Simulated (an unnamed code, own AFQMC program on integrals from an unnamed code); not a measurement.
# AlN (singlet): AFQMC on the coupled-cluster ladder at distance Al1–N2 = 1.985 Å, 6-31G, part 2 of 3

unnamed code, Gaussian basis, and an in-house AFQMC program on its integrals; all values are calculated; 6-31G, frozen cores. Earlier steps stand in the parts before.

### 14 Phaseless AFQMC, single-determinant trial on RHF

It reads the integrals that the CCSD(T) run on this determinant wrote.

Command:

```
afqmc ham --method phaseless --trial hf --walkers 4000 --populations 20 --least-time 40 --time-step 0.005 --steps-per-block 20 --equilibration-blocks 112 --max-blocks 4000 --target-error 0.0008500000000000001 --factor-cut 1e-05 --seed 1926 --taylor-order 6
```

The program printed:

```text
orbitals 16  electrons 4 4  factors 87 of 270
reference energy -296.11621087 Eh
CCSD correlation -0.18528498 Eh in 18 cycles, weight of the determinant in the CISD state 0.5351
energy of the start -296.116211 Eh
 block  time / (1/Eh)  mean weight  energy / Eh
     1     0.100  1.0004  -296.139309
     2     0.200  1.0007  -296.157179
     3     0.300  1.0008  -296.173063
     4     0.400  1.0007  -296.185237
     5     0.500  1.0008  -296.196288
     6     0.600  1.0006  -296.202610
     7     0.700  1.0005  -296.211541
     8     0.800  1.0003  -296.215702
     9     0.900  1.0004  -296.222737
    10     1.000  1.0001  -296.227270
    21     2.100  1.0001  -296.251716
    41     4.100  0.9997  -296.276117
    61     6.100  0.9999  -296.278698
    81     8.100  0.9999  -296.285989
   101    10.100  0.9998  -296.288843
   121    12.100  0.9997  -296.286851
   141    14.100  0.9998  -296.296739
   161    16.100  0.9998  -296.298243
   181    18.100  1.0002  -296.308761
   201    20.100  0.9998  -296.306232
   221    22.100  1.0000  -296.310307
   241    24.100  1.0001  -296.305034
   261    26.100  1.0000  -296.307492
   281    28.100  0.9998  -296.307472
   301    30.100  1.0000  -296.298794
   321    32.100  1.0001  -296.311796
   341    34.100  1.0005  -296.315911
   361    36.100  1.0004  -296.303371
   381    38.100  0.9997  -296.308879
   401    40.100  0.9999  -296.310746
   421    42.100  1.0001  -296.312745
   441    44.100  1.0000  -296.308640
   461    46.100  1.0003  -296.305151
   481    48.100  1.0001  -296.300680
   501    50.100  1.0004  -296.304877
   521    52.100  1.0000  -296.306412
   541    54.100  0.9998  -296.304517
   561    56.100  0.9998  -296.292179
   581    58.100  1.0000  -296.308267
   601    60.100  1.0000  -296.300406
   621    62.100  0.9998  -296.305850
   641    64.100  0.9999  -296.305750
   661    66.100  1.0002  -296.308181
   681    68.100  1.0001  -296.305818
   701    70.100  0.9997  -296.293752
   721    72.100  1.0005  -296.301949
   741    74.100  1.0000  -296.303906
   761    76.100  0.9999  -296.300133
   781    78.100  1.0000  -296.304917
   801    80.100  0.9997  -296.314044
error from the spread of 20 populations
energy -296.304886 +/- 0.000840 Eh
```

Hardware: 1 × NVIDIA H100 80GB HBM3 with 2 threads of AMD EPYC 7R13 (Zen 3), shared host.

Energy -8062.8667 ± 0.0228 eV. Caveats: constraint bias not in the error.

### 15 Free-projection AFQMC, CISD trial on RHF

It reads the integrals that the CCSD(T) run on this determinant wrote.

Command:

```
afqmc ham --method free --trial cisd --walkers 4000 --time-step 0.03 --max-blocks 4000 --target-error 0.00034 --factor-cut 1e-05 --seed 8201 --times 0,0.3,0.6,1.2,1.8,2.4,3.6,4.8,6 --taylor-order 8
```

The program printed:

```text
orbitals 16  electrons 4 4  factors 87 of 270
reference energy -296.11621087 Eh
CCSD correlation -0.18528498 Eh in 18 cycles, weight of the determinant in the CISD state 0.5351
repeat  energy at the last time / Eh  error
    10  -296.315934  0.001651
    20  -296.316534  0.001004
    30  -296.316973  0.000848
    40  -296.316559  0.000727
    50  -296.317160  0.000639
    60  -296.317016  0.000585
    70  -296.317249  0.000527
    80  -296.317350  0.000507
    90  -296.317141  0.000500
   100  -296.316906  0.000476
   110  -296.317113  0.000455
   120  -296.317130  0.000434
   130  -296.317340  0.000427
   140  -296.317403  0.000415
   150  -296.317184  0.000398
   160  -296.317211  0.000378
   170  -296.317264  0.000364
   180  -296.317253  0.000351
   190  -296.317280  0.000344
   200  -296.317249  0.000337
time / (1/Eh)  energy / Eh  error  mean overlap
  0.00  -296.301587  0.000152  1.8686
  0.30  -296.306438  0.000125  1.8716
  0.60  -296.309307  0.000115  1.8756
  1.20  -296.312341  0.000114  1.8868
  1.80  -296.314006  0.000121  1.9014
  2.40  -296.315376  0.000135  1.9154
  3.60  -296.316453  0.000188  1.9482
  4.80  -296.316785  0.000295  1.9898
  6.00  -296.317221  0.000337  2.0367
energy -296.317221 +/- 0.000337 Eh
```

Hardware: 1 × NVIDIA H100 80GB HBM3 with 2 threads of AMD EPYC 7R13 (Zen 3), shared host.

Energy -8063.2023 ± 0.0092 eV. Caveats: remainder of the start not in the error.

### 16 Phaseless AFQMC, CID trial on RHF (settings varied)

It reads the integrals that the CCSD(T) run on this determinant wrote.

Command:

```
afqmc ham --method phaseless --trial cid --walkers 40 --populations 1 --least-time 40 --time-step 0.005 --steps-per-block 25 --equilibration-blocks 24 --max-blocks 480 --target-error 0.00068 --factor-cut 1e-05 --seed 6983 --taylor-order 8
```

The program printed:

```text
orbitals 16  electrons 4 4  factors 87 of 270
reference energy -296.11621087 Eh
CCSD correlation -0.18528498 Eh in 18 cycles, weight of the determinant in the CISD state 0.5351
energy of the start -296.298871 Eh
 block  time / (1/Eh)  mean weight  energy / Eh
     1     0.125  1.0019  -296.297458
     2     0.250  1.0003  -296.291174
     3     0.375  0.9988  -296.287403
     4     0.500  1.0009  -296.283788
     5     0.625  0.9977  -296.287787
     6     0.750  1.0002  -296.289525
     7     0.875  0.9999  -296.289871
     8     1.000  1.0005  -296.289696
     9     1.125  0.9986  -296.282464
    10     1.250  1.0007  -296.290462
    13     1.625  1.0001  -296.292822
    25     3.125  1.0019  -296.282472
    37     4.625  0.9998  -296.310296
    49     6.125  1.0013  -296.294059
    61     7.625  0.9990  -296.324903
    73     9.125  1.0001  -296.289292
    85    10.625  0.9995  -296.310793
    97    12.125  1.0018  -296.376193
   109    13.625  1.0005  -296.279773
   121    15.125  1.0013  -296.297390
   133    16.625  0.9995  -296.309191
   145    18.125  0.9994  -296.299246
   157    19.625  1.0011  -296.321452
   169    21.125  1.0006  -296.284416
   181    22.625  0.9988  -296.263072
   193    24.125  0.9997  -296.311360
   205    25.625  1.0027  -296.332478
   217    27.125  1.0020  -296.318263
   229    28.625  1.0004  -296.292919
   241    30.125  1.0044  -296.298647
   253    31.625  0.9991  -296.306344
   265    33.125  1.0019  -296.332780
   277    34.625  1.0029  -296.325152
   289    36.125  0.9993  -296.309720
   301    37.625  0.9986  -296.296087
   313    39.125  1.0003  -296.356100
   325    40.625  0.9989  -296.316669
   337    42.125  1.0006  -296.354316
   349    43.625  1.0014  -296.305913
   361    45.125  0.9996  -296.276649
   373    46.625  0.9984  -296.288802
   385    48.125  0.9979  -296.294687
   397    49.625  0.9997  -296.326435
   409    51.125  0.9954  -296.300234
   421    52.625  0.9985  -296.306586
   433    54.125  0.9962  -296.365740
   445    55.625  0.9993  -296.285299
   457    57.125  1.0012  -296.341943
   469    58.625  1.0010  -296.307515
   481    60.125  1.0017  -296.313554
   493    61.625  1.0010  -296.326849
blocks merged  error / Eh  count
     1  0.001143  480
     2  0.001466  240
     4  0.001881  120
     8  0.002279  60
    16  0.002849  30
    32  0.002393  15
energy -296.312387 +/- 0.002849 Eh
```

Energy -8063.0708 ± 0.0775 eV. The run doesn't count as converged. Caveats: constraint bias not in the error; error not settled; halves of the run differ; error above the target.

### 17 UHF

File in.yaml:

```yaml
crystal:
  periodic: [false, false, false]
  atoms:
    - {symbol: Al, position_ang: [0.000000, 0.000000, 0.000000]}
    - {symbol: N, position_ang: [0.000000, 0.000000, 1.985000]}
basis:
  gaussian: {orbitals: 6-31G}
magnetization: {spin_polarized: true, initial_magnetization: 0}
hamiltonian: {xc: hf}
output: {orbitals: {seedname: orbitals}}
```

Command:

```
dft run in.yaml --threads 1 --pin off --events-out ev --progress --plain --max-ram 16896MiB --backend cuda --devices 0, --max-vram 18GiB
```

The program printed (excerpt; [...] marks lines left out):

```text
Functional definition: HF
  name "HF"
  cite "Fock, Z. Phys. 61, 126 (1930) doi:10.1007/BF01340294"
  parent pbe
[...]
270 factors; integrals over basis functions are off by at most 1.1e-4 eV
[...]
mean field -8060.47755047 eV, -296.2170863918 hartree, gradient 6.8e-7 eV, S^2 1.000000; 14 other end points of the search recorded, 0 dependent functions left out
reference -8060.47755047 eV, -296.2170863918 hartree; 10, 10 occupied and 12, 12 virtual orbitals, 270 factors
Total energy: -8060.47755047 eV, -296.2170863918 hartree
```

Run time: 3.8 s. Hardware: 1 × NVIDIA H100 80GB HBM3 with 1 thread of AMD EPYC 7R13 (Zen 3), shared host.

From the report: ⟨S²⟩ of the determinant 1.000 (pure singlet: 0.00). The determinant is far from a pure spin state, so its energy mixes those of several spin states (harmless only where they are near-degenerate, as at dissociation).

### 18 CCSD(T) on UHF

in.yaml: that of step 17 with these lines changed.

```diff
@@ -8,3 +8,2 @@
 magnetization: {spin_polarized: true, initial_magnetization: 0}
-hamiltonian: {xc: hf}
-output: {orbitals: {seedname: orbitals}}
+correlation: {method: ccsd_t, electrons: outside_noble_gas, hamiltonian_folder: ham}
```

Launched as before.

The program printed (excerpt; [...] marks lines left out):

```text
Functional definition: HF
  name "HF"
  cite "Fock, Z. Phys. 61, 126 (1930) doi:10.1007/BF01340294"
  parent pbe
[...]
270 factors; integrals over basis functions are off by at most 1.1e-4 eV
[...]
mean field -8060.47755047 eV, -296.2170863918 hartree, gradient 7.2e-8 eV, S^2 1.000000; 27 other end points of the search recorded, 0 dependent functions left out
determinant -8060.47755047 eV, -296.2170863918 hartree, with singles and doubles -8063.59228219 eV, -296.3315506713 hartree
[...]
second order -2.26703134 eV of doubles, -0.00000000 eV of singles
cycle   1  -3.33117525 eV  change    4.2e-6 eV  update   3.2e-6
cycle   2  -3.33117221 eV  change    3.0e-6 eV  update   2.2e-6
perturbative correction -0.27014401 eV, -0.0099276094 hartree
WARN: in the space of 8 natural orbitals, full CI finds another state of this spin 0.325 eV below this run's state, or below the method's energy where it doesn't find this run's state
WARN: the results are in doubt because among natural orbitals full CI differs from the method by +1.574 eV
Total energy: -8064.07886669 eV, -296.3494323219 hartree
In doubt: among natural orbitals full CI differs from the method by +1.574 eV
```

Wall time 19 s (1 × NVIDIA H100 80GB HBM3 with 1 thread of AMD EPYC 7R13 (Zen 3), shared host).

From the report: ⟨S²⟩ of the determinant 1.000 (pure singlet: 0.00); correlation -3.6013 eV; T1 0.018; largest double amplitude 0.38. The determinant is far from a pure spin state, so its energy mixes those of several spin states (harmless only where they are near-degenerate, as at dissociation). Mind the lines of doubt at the end of the log.

This run also writes the integrals to the folder ham.

### 19 Full CI in the symmetry of the determinant

File in.yaml:

```yaml
crystal:
  periodic: [false, false, false]
  atoms:
    - {symbol: Al, position_ang: [0.000000, 0.000000, 0.000000]}
    - {symbol: N, position_ang: [0.000000, 0.000000, 1.985000]}
basis:
  gaussian: {orbitals: 6-31G, occupation: {up: {"A1": 7, "B1": 1, "B2": 2}, down: {"A1": 7, "B1": 2, "B2": 1}}}
correlation: {method: fci, electrons: outside_noble_gas}
```

Same command.

The program printed:

```text
Functional definition: HF
  name "HF"
  cite "Fock, Z. Phys. 61, 126 (1930) doi:10.1007/BF01340294"
  parent pbe
  exchange = exact_x
  correlation = 0
453 factors; integrals over basis functions are off by at most 1.4e-7 eV
Error: restricted determinants cannot hold 1 alpha and 2 beta electrons in irrep 1 (counted from 0)
```

Wall time 1.3 s (1 × NVIDIA H100 80GB HBM3 with 1 thread of AMD EPYC 7R13 (Zen 3), shared host).

The run was refused; it gives no energy for the table.

### 20 CCSDT(Q) on UHF

File in.yaml:

```yaml
crystal:
  periodic: [false, false, false]
  atoms:
    - {symbol: Al, position_ang: [0.000000, 0.000000, 0.000000]}
    - {symbol: N, position_ang: [0.000000, 0.000000, 1.985000]}
basis:
  gaussian: {orbitals: 6-31G}
magnetization: {spin_polarized: true, initial_magnetization: 0}
correlation: {method: ccsdt_q, electrons: outside_noble_gas}
```

Same command.

The program printed (excerpt; [...] marks lines left out):

```text
Functional definition: HF
  name "HF"
  cite "Fock, Z. Phys. 61, 126 (1930) doi:10.1007/BF01340294"
  parent pbe
[...]
453 factors; integrals over basis functions are off by at most 1.4e-7 eV
[...]
mean field -8060.47761912 eV, -296.2170889148 hartree, gradient 1.0e-6 eV, S^2 1.000000; 27 other end points of the search recorded, 0 dependent functions left out
determinant -8060.47761912 eV, -296.2170889148 hartree, with singles and doubles -8063.59235023 eV, -296.3315531719 hartree
[...]
second order -2.26705325 eV of doubles, -0.00000000 eV of singles
cycle   1  -2.64973892 eV  change   -3.8e-1 eV  update   8.6e-2
[...]
cycle  30  -3.75305737 eV  change   -3.6e-8 eV  update   2.8e-7
perturbative correction -0.02563726 eV, -0.0009421520 hartree
WARN: in the space of 8 natural orbitals, full CI finds another state of this spin 0.379 eV below this run's state, or below the method's energy where it doesn't find this run's state
WARN: the results are in doubt because among natural orbitals full CI differs from the method by +1.624 eV
Total energy: -8064.25631375 eV, -296.3559533812 hartree
In doubt: among natural orbitals full CI differs from the method by +1.624 eV
```

Run time: 9.5 s. Hardware: 1 × NVIDIA H100 80GB HBM3 with 1 thread of AMD EPYC 7R13 (Zen 3), shared host.

From the report: ⟨S²⟩ of the determinant 1.000 (pure singlet: 0.00); correlation -3.7787 eV; T1 0.016; largest double amplitude 0.64. The determinant is far from a pure spin state, so its energy mixes those of several spin states (harmless only where they are near-degenerate, as at dissociation). Mind the lines of doubt at the end of the log.

### 21 CCSDTQ on UHF

in.yaml: that of step 20 with these lines changed.

```diff
@@ -8,2 +8,2 @@
 magnetization: {spin_polarized: true, initial_magnetization: 0}
-correlation: {method: ccsdt_q, electrons: outside_noble_gas}
+correlation: {method: ccsdtq, electrons: outside_noble_gas}
```

Launched as before.

The program printed (excerpt; [...] marks lines left out):

```text
Functional definition: HF
  name "HF"
  cite "Fock, Z. Phys. 61, 126 (1930) doi:10.1007/BF01340294"
  parent pbe
[...]
453 factors; integrals over basis functions are off by at most 1.4e-7 eV
[...]
mean field -8060.47761912 eV, -296.2170889148 hartree, gradient 1.0e-6 eV, S^2 1.000000; 27 other end points of the search recorded, 0 dependent functions left out
determinant -8060.47761912 eV, -296.2170889148 hartree, with singles and doubles -8063.59235023 eV, -296.3315531719 hartree
[...]
second order -2.26705325 eV of doubles, -0.00000000 eV of singles
cycle   1  -2.64973960 eV  change   -3.8e-1 eV  update   8.6e-2
[...]
cycle  35  -3.77018907 eV  change   -5.0e-8 eV  update   5.4e-7
WARN: in the space of 8 natural orbitals, full CI finds another state of this spin 0.383 eV below this run's state, or below the method's energy where it doesn't find this run's state
WARN: the results are in doubt because among natural orbitals full CI differs from the method by +1.623 eV
Total energy: -8064.24780819 eV, -296.3556408075 hartree
In doubt: among natural orbitals full CI differs from the method by +1.623 eV
```

Run time: 24 s. Hardware: 1 × NVIDIA H100 80GB HBM3 with 1 thread of AMD EPYC 7R13 (Zen 3), shared host.

From the report: ⟨S²⟩ of the determinant 1.000 (pure singlet: 0.00); correlation -3.7702 eV; T1 0.016; largest double amplitude 0.64. The determinant is far from a pure spin state, so its energy mixes those of several spin states (harmless only where they are near-degenerate, as at dissociation). Mind the lines of doubt at the end of the log.

### 22 Phaseless AFQMC, CISD trial on UHF

It reads the integrals that the CCSD(T) run on this determinant wrote.

Command:

```
afqmc ham --method phaseless --trial cisd --walkers 4000 --populations 20 --least-time 60 --time-step 0.005 --steps-per-block 50 --equilibration-blocks 28 --max-blocks 4000 --target-error 0.00017 --factor-cut 1e-05 --start spin_pure --seed 736 --release-times 0.24,0.51,0.99,1.62,2.4 --release-step 0.03 --release-every 3 --taylor-order 6
```

The program printed:

```text
orbitals 16  electrons 4 4  factors 87 of 270
reference energy -296.21708639 Eh
CCSD correlation -0.12241817 Eh in 18 cycles, weight of the determinant in the CISD state 0.7059
energy of the start -296.414186 Eh
 block  time / (1/Eh)  mean weight  energy / Eh
     1     0.250  0.9988  -296.367714
     2     0.500  0.9993  -296.344876
     3     0.750  0.9993  -296.330901
     4     1.000  0.9999  -296.322097
     5     1.250  0.9997  -296.316265
     6     1.500  0.9998  -296.312235
     7     1.750  0.9999  -296.310898
     8     2.000  0.9999  -296.308767
     9     2.250  1.0000  -296.305079
    10     2.500  0.9999  -296.306892
    15     3.750  0.9999  -296.304990
    22     5.500  1.0001  -296.302558
    29     7.250  1.0002  -296.302573
    36     9.000  1.0001  -296.302249
    43    10.750  0.9994  -296.300114
    50    12.500  1.0001  -296.301608
    57    14.250  1.0000  -296.301260
    64    16.000  0.9999  -296.302069
    71    17.750  1.0003  -296.301664
    78    19.500  1.0002  -296.301160
    85    21.250  0.9998  -296.302785
    92    23.000  1.0003  -296.300205
    99    24.750  0.9997  -296.299902
   106    26.500  1.0003  -296.296460
   113    28.250  1.0004  -296.301902
   120    30.000  1.0002  -296.301726
   127    31.750  1.0003  -296.302153
   134    33.500  0.9996  -296.302966
   141    35.250  0.9999  -296.300458
   148    37.000  1.0000  -296.302952
   155    38.750  0.9999  -296.302046
   162    40.500  0.9998  -296.304394
   169    42.250  0.9997  -296.303842
   176    44.000  0.9995  -296.301574
   183    45.750  0.9997  -296.302190
   190    47.500  0.9998  -296.300042
   197    49.250  1.0000  -296.302147
   204    51.000  1.0003  -296.301609
   211    52.750  1.0003  -296.301910
   218    54.500  1.0000  -296.301061
   225    56.250  0.9996  -296.303600
   232    58.000  1.0002  -296.303573
   239    59.750  1.0002  -296.304087
   246    61.500  1.0000  -296.303031
   253    63.250  0.9997  -296.302188
   260    65.000  0.9998  -296.303577
   267    66.750  1.0004  -296.303917
   274    68.500  1.0000  -296.303472
   281    70.250  1.0002  -296.301357
   288    72.000  1.0001  -296.301785
   295    73.750  1.0003  -296.302694
   302    75.500  0.9999  -296.301212
error from the spread of 20 populations
released: time / (1/Eh)  energy / Eh  error  mean overlap
  0.24  -296.301104  0.000175  0.9998
  0.51  -296.300158  0.000175  0.9988
  0.99  -296.299042  0.000183  0.9983
  1.62  -296.298280  0.000244  0.9949
  2.40  -296.298094  0.000320  0.9928
energy -296.302201 +/- 0.000163 Eh
```

Hardware: 1 × NVIDIA H100 80GB HBM3 with 2 threads of AMD EPYC 7R13 (Zen 3), shared host.

Energy -8062.7936 ± 0.0044 eV. Caveats: constraint bias not in the error; large difference; lower state.

### 23 Phaseless AFQMC, single-determinant trial on UHF

It reads the integrals that the CCSD(T) run on this determinant wrote.

Command:

```
afqmc ham --method phaseless --trial hf --walkers 4000 --populations 20 --least-time 40 --time-step 0.005 --steps-per-block 20 --equilibration-blocks 112 --max-blocks 4000 --target-error 0.0008500000000000001 --factor-cut 1e-05 --start spin_pure --seed 1926 --taylor-order 6
```

The program printed:

```text
orbitals 16  electrons 4 4  factors 87 of 270
reference energy -296.21708639 Eh
CCSD correlation -0.12241817 Eh in 18 cycles, weight of the determinant in the CISD state 0.7059
energy of the start -296.186463 Eh
 block  time / (1/Eh)  mean weight  energy / Eh
     1     0.100  0.9992  -296.204389
     2     0.200  0.9997  -296.217910
     3     0.300  1.0001  -296.229506
     4     0.400  1.0002  -296.239131
     5     0.500  1.0004  -296.246907
     6     0.600  1.0003  -296.251660
     7     0.700  1.0003  -296.258553
     8     0.800  1.0001  -296.260196
     9     0.900  1.0002  -296.264380
    10     1.000  1.0000  -296.266705
    13     1.300  1.0002  -296.272880
    19     1.900  1.0002  -296.277774
    25     2.500  0.9999  -296.283604
    31     3.100  1.0000  -296.287582
    37     3.700  0.9997  -296.288509
    43     4.300  0.9999  -296.288809
    49     4.900  0.9998  -296.290010
    55     5.500  0.9998  -296.291563
    61     6.100  1.0000  -296.291170
    67     6.700  1.0003  -296.290084
    73     7.300  1.0003  -296.293603
    79     7.900  0.9999  -296.291376
    85     8.500  0.9999  -296.296641
    91     9.100  1.0001  -296.294615
    97     9.700  1.0000  -296.294172
   103    10.300  1.0001  -296.294121
   109    10.900  1.0002  -296.297182
   115    11.500  0.9999  -296.290908
   121    12.100  0.9996  -296.292809
   127    12.700  0.9999  -296.294069
   133    13.300  1.0000  -296.294555
   139    13.900  1.0002  -296.293131
   145    14.500  0.9998  -296.291423
   151    15.100  1.0004  -296.294056
   157    15.700  0.9994  -296.294919
   163    16.300  1.0003  -296.295841
   169    16.900  0.9996  -296.293783
   175    17.500  1.0000  -296.294138
   181    18.100  1.0002  -296.292982
   187    18.700  1.0000  -296.291676
   193    19.300  1.0003  -296.293571
   199    19.900  0.9996  -296.295271
   205    20.500  1.0000  -296.296726
   211    21.100  1.0003  -296.292178
   217    21.700  0.9996  -296.290761
   223    22.300  1.0003  -296.291848
   229    22.900  1.0000  -296.291062
   235    23.500  1.0003  -296.288227
   241    24.100  1.0003  -296.289812
error from the spread of 20 populations
energy -296.293111 +/- 0.000831 Eh
```

Hardware: 1 × NVIDIA H100 80GB HBM3 with 2 threads of AMD EPYC 7R13 (Zen 3), shared host.

Energy -8062.5463 ± 0.0226 eV. Caveats: constraint bias not in the error; large difference; lower state.

(Part 2 of 3 ends here.)
